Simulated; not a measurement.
**B2H2 (triplet): correlated methods under varied settings at distance B1–B2 = 2.173 Å**

Aim: run B2H2 (triplet) at one geometry under a spread of methods and options, and see what each costs and gives.

Method: the settings change from run to run; program: unnamed code, Gaussian basis.

11 further runs of the same task are left out: 10 that didn't finish, 1 set aside as unsound or not needed.

### 1 What is computed

The geometry derives from a PBE0/def2-TZVP stationary point (not a proven minimum). One bond is set to the value named and the two fragments are kept rigid.

4 atoms, charge 0, spin multiplicity 3.

Atoms are counted from 1 here; the program's logs count them from 0.

Bond lengths: B1–H3 1.197 Å, B1–H4 1.197 Å. Angles: H3–B1–H4 122.2°.

Coordinates:

```xyz
4
B2H2
B     0.00000    0.00000    0.94452
B     0.00000    0.00000   -1.22848
H     0.00000    1.04787    1.52288
H     0.00000   -1.04787    1.52288
```

### 2 NEVPT4(SD)(2,8)/6-31G

Contents of in.yaml:

```yaml
crystal:
  periodic: [false, false, false]
  atoms:
    - {symbol: B, position_ang: [0.000000, 0.000000, 0.944518]}
    - {symbol: B, position_ang: [0.000000, 0.000000, -1.228482]}
    - {symbol: H, position_ang: [0.000000, 1.047868, 1.522880]}
    - {symbol: H, position_ang: [0.000000, -1.047868, 1.522880]}
basis:
  gaussian: {orbitals: 6-31G}
magnetization: {spin_polarized: false, initial_magnetization: 2}
correlation: {method: fic_nevpt4_sd, electrons: outside_noble_gas, active_space: {window: {electrons: 2, orbitals: 8}, states: [{multiplicity: 3, weights: [0.5, 0.5, 1]}]}}
```

On the command line:

```bash
$ dft run in.yaml --threads 1 --pin off --events-out ev --progress --plain --max-ram 2393MiB
```

Output:

```text
Functional definition: HF
  name "HF"
  cite "Fock, Z. Phys. 61, 126 (1930) doi:10.1007/BF01340294"
  parent pbe
  exchange = exact_x
  correlation = 0
506 factors; integrals over basis functions are off by at most 1.7e-7 eV
mean field evaluation 1: about -1367.0611 eV, gradient 1.1e1 eV
mean field evaluation 2: about -1367.0589 eV, gradient 1.1e1 eV
mean field evaluation 4: about -1368.4870 eV, gradient 2.2e0 eV
mean field evaluation 8: about -1368.9903 eV, gradient 3.9e-1 eV
mean field evaluation 16: about -1368.1028 eV, gradient 5.5e0 eV
mean field evaluation 32: about -1368.9680 eV, gradient 3.6e-1 eV
mean field -1368.99878442 eV, -50.3097773868 hartree, gradient 8.4e-6 eV, S^2 2.000000; 6 other end points of the search recorded, 0 dependent functions left out
reference -1368.99878442 eV, -50.3097773868 hartree; 7, 5 occupied and 15, 17 virtual orbitals, 506 factors
state -1369.06117516 eV, -50.3120702043 hartree
state -1368.44347348 eV, -50.2893700862 hartree
state -1366.28268517 eV, -50.2099625802 hartree
state -1369.06117516 eV, -50.3120702043 hartree; corrected -1371.88124637 eV, -50.4157059096 hartree
state -1368.44347348 eV, -50.2893700862 hartree; corrected -1371.22108164 eV, -50.3914453033 hartree
state -1366.28268517 eV, -50.2099625802 hartree; corrected -1369.50618859 eV, -50.3284241459 hartree
Total energy: -1370.52867630 eV, -50.3659998761 hartree
```

Run time: 2.8 s. Hardware: 1 thread of Arm Neoverse V1, shared host.

From the report: 18 determinants; active occupations (of the averaged states) 0.75, 0.73, 0.49, 0.02, 0.01, 0.00, 0.00, 0.00.

### 3 BCCD(T) on ROHF/6-31G

in.yaml: that of step 2 with these lines changed.

```diff
@@ -10,2 +10,2 @@
 magnetization: {spin_polarized: false, initial_magnetization: 2}
-correlation: {method: fic_nevpt4_sd, electrons: outside_noble_gas, active_space: {window: {electrons: 2, orbitals: 8}, states: [{multiplicity: 3, weights: [0.5, 0.5, 1]}]}}
+correlation: {method: bccd_t, electrons: outside_noble_gas, diis_vectors: 1}
```

Same command.

Output, cut to the lines that bear on the results:

```text
Functional definition: HF
  name "HF"
  cite "Fock, Z. Phys. 61, 126 (1930) doi:10.1007/BF01340294"
  parent pbe
[...]
316 factors; integrals over basis functions are off by at most 2.6e-4 eV
[...]
mean field -1368.99876339 eV, -50.3097766138 hartree, gradient 8.4e-6 eV, S^2 2.000000; 9 other end points of the search recorded, 0 dependent functions left out
[...]
determinant -1368.99876339 eV, -50.3097766138 hartree, with singles and doubles -1371.95796368 eV, -50.4185252186 hartree
determinant -1368.63960225 eV, -50.2965776856 hartree, with singles and doubles -1371.32942445 eV, -50.3954268279 hartree
determinant -1366.29243757 eV, -50.2103209746 hartree, with singles and doubles -1369.67205680 eV, -50.3345196903 hartree
determinant -1365.75910013 eV, -50.1907211851 hartree, with singles and doubles -1369.44969230 eV, -50.3263479456 hartree
determinant -1365.62894528 eV, -50.1859380826 hartree, with singles and doubles -1368.67760541 eV, -50.2979742759 hartree
2 core orbitals not correlated: weight in the atoms' cores, before any rotation towards them, 1.000 or more for the frozen orbitals, at most 0.000 for the correlated occupied ones
reference -1368.99876339 eV, -50.3097766138 hartree; 5, 3 occupied and 15, 17 virtual orbitals, 316 factors
second order -2.05407995 eV of doubles, -0.02531402 eV of singles
cycle   1  -2.97267314 eV  change   -1.3e-2 eV  update   2.5e-2
[...]
cycle  22  -2.95800887 eV  change   -1.9e-7 eV  update   2.9e-6
perturbative correction -0.10947928 eV, -0.0040232895 hartree
Total energy: -1372.06625154 eV, -50.4225047241 hartree
```

It took 1.1 s on 1 thread of Arm Neoverse V1, shared host.

From the report: correlation -3.0675 eV; largest double amplitude 0.11.

### 4 CCSD on ROHF/6-31G

in.yaml: that of step 3 with these lines changed.

```diff
@@ -10,2 +10,3 @@
 magnetization: {spin_polarized: false, initial_magnetization: 2}
-correlation: {method: bccd_t, electrons: outside_noble_gas, diis_vectors: 1}
+correlation: {method: ccsd, electrons: outside_noble_gas, diis_vectors: 4}
+output: {forces: true}
```

The command is unchanged.

Output, cut to the lines that bear on the results:

```text
Functional definition: HF
  name "HF"
  cite "Fock, Z. Phys. 61, 126 (1930) doi:10.1007/BF01340294"
  parent pbe
[...]
316 factors; integrals over basis functions are off by at most 2.6e-4 eV
[...]
mean field -1368.99876339 eV, -50.3097766138 hartree, gradient 8.4e-6 eV, S^2 2.000000; 9 other end points of the search recorded, 0 dependent functions left out
[...]
determinant -1368.99876339 eV, -50.3097766138 hartree, with singles and doubles -1371.95796368 eV, -50.4185252186 hartree
determinant -1368.63960225 eV, -50.2965776856 hartree, with singles and doubles -1371.32942445 eV, -50.3954268279 hartree
determinant -1366.29243757 eV, -50.2103209746 hartree, with singles and doubles -1369.67205680 eV, -50.3345196903 hartree
determinant -1365.75910013 eV, -50.1907211851 hartree, with singles and doubles -1369.44969230 eV, -50.3263479456 hartree
determinant -1365.62894528 eV, -50.1859380826 hartree, with singles and doubles -1368.67760541 eV, -50.2979742759 hartree
2 core orbitals not correlated: weight in the atoms' cores, before any rotation towards them, 1.000 or more for the frozen orbitals, at most 0.000 for the correlated occupied ones
reference -1368.99876339 eV, -50.3097766138 hartree; 5, 3 occupied and 15, 17 virtual orbitals, 316 factors
second order -2.05407995 eV of doubles, -0.02531402 eV of singles
cycle   1  -2.95867615 eV  change    5.2e-4 eV  update   2.3e-3
[...]
cycle  14  -2.95946782 eV  change    2.8e-7 eV  update   9.9e-8
[...]
Total energy: -1371.95823121 eV, -50.4185350502 hartree
Atom 0 at     0.000000     0.000000     0.944518 Å, force     0.000000     0.000000    -2.696896 eV/Å
Atom 1 at     0.000000     0.000000    -1.228482 Å, force     0.000000     0.000000     3.277944 eV/Å
Atom 2 at     0.000000     1.047868     1.522880 Å, force    -0.000000     0.265991    -0.290524 eV/Å
Atom 3 at     0.000000    -1.047868     1.522880 Å, force     0.000000    -0.265991    -0.290524 eV/Å
Dipole moment:     0.000000    -0.000000    -0.043183 e Å
```

It took 0.93 s on 1 thread of Arm Neoverse V1, shared host.

From the report: correlation -2.9595 eV; T1 0.062; largest double amplitude 0.11.

### 5 CCSDT on UHF/6-31G*

in.yaml: that of step 4 with these lines changed.

```diff
@@ -8,5 +8,5 @@
 basis:
-  gaussian: {orbitals: 6-31G}
-magnetization: {spin_polarized: false, initial_magnetization: 2}
-correlation: {method: ccsd, electrons: outside_noble_gas, diis_vectors: 4}
+  gaussian: {orbitals: "6-31G*"}
+magnetization: {spin_polarized: true, initial_magnetization: 2}
+correlation: {method: ccsdt, electrons: valence}
 output: {forces: true}
```

Launched as before.

Output, cut to the lines that bear on the results:

```text
Functional definition: HF
  name "HF"
  cite "Fock, Z. Phys. 61, 126 (1930) doi:10.1007/BF01340294"
  parent pbe
[...]
613 factors; integrals over basis functions are off by at most 2.0e-7 eV
[...]
mean field -1369.44601066 eV, -50.3262126478 hartree, gradient 2.2e-6 eV, S^2 2.019787; 8 other end points of the search recorded, 0 dependent functions left out
determinant -1369.44601066 eV, -50.3262126478 hartree, with singles and doubles -1373.22748921 eV, -50.4651794215 hartree
determinant -1369.09336692 eV, -50.3132532295 hartree, with singles and doubles -1372.63880406 eV, -50.4435456410 hartree
determinant -1367.38839490 eV, -50.2505966633 hartree, with singles and doubles -1370.82399619 eV, -50.3768526822 hartree
determinant -1366.22303396 eV, -50.2077704387 hartree, with singles and doubles -1369.95136442 eV, -50.3447840561 hartree
2 core orbitals not correlated: weight in the atoms' cores, before any rotation towards them, 1.000 or more for the frozen orbitals, at most 0.000 for the correlated occupied ones
reference -1369.44601066 eV, -50.3262126478 hartree; 5, 3 occupied and 27, 29 virtual orbitals, 613 factors
second order -2.85159191 eV of doubles, -0.00000000 eV of singles
cycle   1  -3.38944517 eV  change   -5.4e-1 eV  update   8.3e-2
[...]
cycle  21  -3.99117033 eV  change    2.7e-7 eV  update   1.2e-7
[...]
Total energy: -1373.43718099 eV, -50.4728854521 hartree
Atom 0 at     0.000000     0.000000     0.944518 Å, force     0.000000    -0.000000    -2.591607 eV/Å
Atom 1 at     0.000000     0.000000    -1.228482 Å, force    -0.000000     0.000000     3.409427 eV/Å
Atom 2 at     0.000000     1.047868     1.522880 Å, force     0.000000     0.153736    -0.408910 eV/Å
Atom 3 at     0.000000    -1.047868     1.522880 Å, force    -0.000000    -0.153736    -0.408910 eV/Å
Dipole moment:    -0.000000     0.000000    -0.003896 e Å
```

Run time: 36 s. Hardware: 1 thread of Arm Neoverse V1, shared host; peak memory 0.39 GiB.

From the report: ⟨S²⟩ of the determinant 2.020 (pure triplet: 2.00); correlation -3.9912 eV; T1 0.064; largest double amplitude 0.13.

### 6 CCSDTQ on ROHF/STO-3G

in.yaml: that of step 5 with these lines changed.

```diff
@@ -8,5 +8,5 @@
 basis:
-  gaussian: {orbitals: "6-31G*"}
-magnetization: {spin_polarized: true, initial_magnetization: 2}
-correlation: {method: ccsdt, electrons: valence}
+  gaussian: {orbitals: STO-3G}
+magnetization: {spin_polarized: false, initial_magnetization: 2}
+correlation: {method: ccsdtq, electrons: outside_noble_gas}
 output: {forces: true}
```

Same command.

Output, cut to the lines that bear on the results:

```text
Functional definition: HF
  name "HF"
  cite "Fock, Z. Phys. 61, 126 (1930) doi:10.1007/BF01340294"
  parent pbe
[...]
185 factors; integrals over basis functions are off by at most 3.3e-8 eV
[...]
mean field -1350.31680134 eV, -49.6232271717 hartree, gradient 2.7e-6 eV, S^2 2.000000; 11 other end points of the search recorded, 0 dependent functions left out
[...]
determinant -1350.31680134 eV, -49.6232271717 hartree, with singles and doubles -1352.70675089 eV, -49.7110561978 hartree
determinant -1350.07620623 eV, -49.6143854644 hartree, with singles and doubles -1352.22889071 eV, -49.6934951601 hartree
determinant -1347.06081531 eV, -49.5035718921 hartree, with singles and doubles -1349.88267001 eV, -49.6072731396 hartree
determinant -1350.31680134 eV, -49.6232271717 hartree, with singles and doubles -1352.70676181 eV, -49.7110565990 hartree
determinant -1350.07620623 eV, -49.6143854644 hartree, with singles and doubles -1352.23013183 eV, -49.6935407702 hartree
2 core orbitals not correlated: weight in the atoms' cores, before any rotation towards them, 1.000 or more for the frozen orbitals, at most 0.000 for the correlated occupied ones
reference -1350.31680134 eV, -49.6232271717 hartree; 5, 3 occupied and 5, 7 virtual orbitals, 185 factors
second order -1.44811992 eV of doubles, -0.01147739 eV of singles
cycle   1  -1.92294247 eV  change   -4.6e-1 eV  update   8.0e-2
[...]
cycle  23  -2.51875216 eV  change    1.6e-8 eV  update   9.2e-8
[...]
Total energy: -1352.83555351 eV, -49.7157896065 hartree
Atom 0 at     0.000000     0.000000     0.944518 Å, force     0.000000    -0.000000    -4.229010 eV/Å
Atom 1 at     0.000000     0.000000    -1.228482 Å, force    -0.000000     0.000000     4.925681 eV/Å
Atom 2 at     0.000000     1.047868     1.522880 Å, force    -0.000000    -0.233945    -0.348336 eV/Å
Atom 3 at     0.000000    -1.047868     1.522880 Å, force     0.000000     0.233945    -0.348336 eV/Å
Dipole moment:    -0.000000     0.000000    -0.210517 e Å
```

Wall time 61 s (1 thread of Arm Neoverse V1, shared host); peak memory 0.33 GiB.

From the report: correlation -2.5188 eV; T1 0.069; largest double amplitude 0.16.

### 7 All runs side by side

Where basis and cores are those of an earlier FCI/6-31G run (-1372.1167 eV), and the state is the same kind, the miss against it is given.

```csv
level,correlated,functions,energy (eV),from FCI (meV),time
"NEVPT4(SD)(2,8)/6-31G (mean of several states)",outside noble gas,22,-1370.5287,,2.8 s
BCCD(T) on ROHF/6-31G,outside noble gas,22,-1372.0663,50.4,1.1 s
CCSD on ROHF/6-31G,outside noble gas,22,-1371.9582,158.4,0.93 s
CCSDT on UHF/6-31G*,valence,34,-1373.4372,,36 s
CCSDTQ on ROHF/STO-3G,outside noble gas,12,-1352.8356,,61 s
```

### 8 Summary of results

| quantity | value |
| --- | --- |
| runs | 5 |
| quickest | CCSD on ROHF/6-31G, 0.93 s |
| slowest | CCSDTQ on ROHF/STO-3G, 61 s |

**Reading.** Total energies in different bases, with other cores or another treatment of relativity can't be set against each other. CCSDTQ on ROHF/STO-3G took 66 times as long as CCSD on ROHF/6-31G; the jobs differ in more than the method. Among the correlated runs with a miss given, it spans +50 to +158 meV.
